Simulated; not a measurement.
According to plane-wave PAW r²SCAN, Hf in the hcp (Mg type) structure (P6_3/mmc) relaxes to a = 3.198 Å, c = 5.046 Å. Hf has 12 nearest neighbours from 3.13 Å (anticuboctahedral).

Electronic character: metallic (no gap).

Measured, for comparison: V (Å³/atom) 22.30 [static lattice; 0 K; as given in K. Lejaeghere, V. Van Speybroeck, G. Van Oost et al., Critical reviews in solid state and materials sciences (2013), arXiv:1204.2733] against 22.35. The calculation is for a static lattice.

The r²SCAN relaxation kept the symmetry of its start. No spin polarisation was allowed. Axis ratios of metals converge slowly with the k-mesh, so a and c are less sure than the volume. Spin–orbit coupling is left out wherever it is not named.

Potentials: the earlier of the program's two PAW sets. The files were generated under PBE; for other functionals the program regenerates the frozen cores, and for LDA and PBEsol the local potential too.
